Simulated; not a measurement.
# CHN (singlet): trial inputs and their diagnosis at distance N1–C2 = 1.251 Å

2 inputs are run for CHN (singlet) as typed; the log has to tell whether the result can be used and what must change.

Computed with an electronic-structure code, Gaussian basis. Level: the settings change from run to run.

27 further runs of the same task are left out: 1 for a known fault of the program, 23 that didn't finish, 3 set aside as unsound or not needed.

### 1 The system

The geometry derives from a PBE0/def2-TZVP stationary point (not a proven minimum). One bond is set to the value named and the two fragments are kept rigid.

3 atoms, charge 0, spin multiplicity 1.

Atoms are counted from 1 here; the program's logs count them from 0.

Bond lengths: N1–C2 1.251 Å, C2–H3 1.069 Å. Angles: N1–C2–H3 180.0°.

### 2 Try 1

Input file in.yaml:

```yaml
crystal:
  periodic: [false, false, false]
  atoms:
    - {symbol: N, position_ang: [0.000000, 0.000000, 1.190242]}
    - {symbol: C, position_ang: [0.000000, 0.000000, -0.060758]}
    - {symbol: H, position_ang: [0.000000, 0.000000, -1.129483]}
basis:
  gaussian: {orbitals: cc-pVDZ}
correlation: {active_space: {window: {electrons: 2, orbitals: 2}}}
scf: {lower_state_search: off}
magnetization: {spin_polarized: true, initial_magnetization: 0}
```

Command:

```bash
$ dft run in.yaml --threads 1 --pin off --events-out ev --progress --plain --max-ram 2393MiB
```

Output:

```text
Error: invalid value for `correlation.active_space`: it starts from restricted Hartree–Fock orbitals; set hamiltonian.xc: hf without magnetization.spin_polarized
```

Wall time 0.03 s (1 thread of Arm Neoverse V1, shared host).

Diagnosis: The run was refused. An active space is asked on unrestricted orbitals. Cure: drop spin_polarized: true.

### 3 Try 2

Input file in.yaml:

```yaml
crystal:
  periodic: [false, false, false]
  atoms:
    - {symbol: N, position_ang: [0.000000, 0.000000, 1.190242]}
    - {symbol: C, position_ang: [0.000000, 0.000000, -0.060758]}
    - {symbol: H, position_ang: [0.000000, 0.000000, -1.129483]}
basis:
  gaussian: {orbitals: 6-31G}
correlation: {method: sc_nevpt2, electrons: valence, active_space: {window: {electrons: 3, orbitals: 2}}}
```

Same command.

Output:

```text
Functional definition: HF
  name "HF"
  cite "Fock, Z. Phys. 61, 126 (1930) doi:10.1007/BF01340294"
  parent pbe
  exchange = exact_x
  correlation = 0
291 factors; integrals over basis functions are off by at most 2.3e-4 eV
mean field evaluation 1: about -2523.1985 eV, gradient 2.8e1 eV
mean field evaluation 2: about -2523.2073 eV, gradient 2.8e1 eV
mean field evaluation 4: about -2525.2854 eV, gradient 2.2e0 eV
mean field evaluation 8: about -2525.3153 eV, gradient 1.9e-4 eV
mean field -2525.31532771 eV, -92.8036265732 hartree, gradient 5.2e-6 eV, S^2 0.000000; 0 other end points of the search recorded, 0 dependent functions left out; unrestricted orbitals would lower it
reference -2525.31532771 eV, -92.8036265732 hartree; 7, 7 occupied and 13, 13 virtual orbitals, 291 factors
Error: 3 electrons in 2 orbitals form no window around the highest filled level of the reference
```

Run time: 0.12 s. Hardware: 1 thread of Arm Neoverse V1, shared host.

**Diagnosis.** The run stopped with an error. The active window can't be built from these electrons and orbitals. Fix: choose counts that fit the spin, the electrons and the basis.

### 4 How the runs ended

| try | level | ended | cause | time |
| --- | --- | --- | --- | --- |
| 1 | CASSCF(2,2)/cc-pVDZ | refused | an active space is asked on unrestricted orbitals | 0.03 s |
| 2 | NEVPT2(3,2)/6-31G | stopped by an error | the active window can't be built from these electrons and orbitals | 0.12 s |

1 refused, 1 stopped by an error.
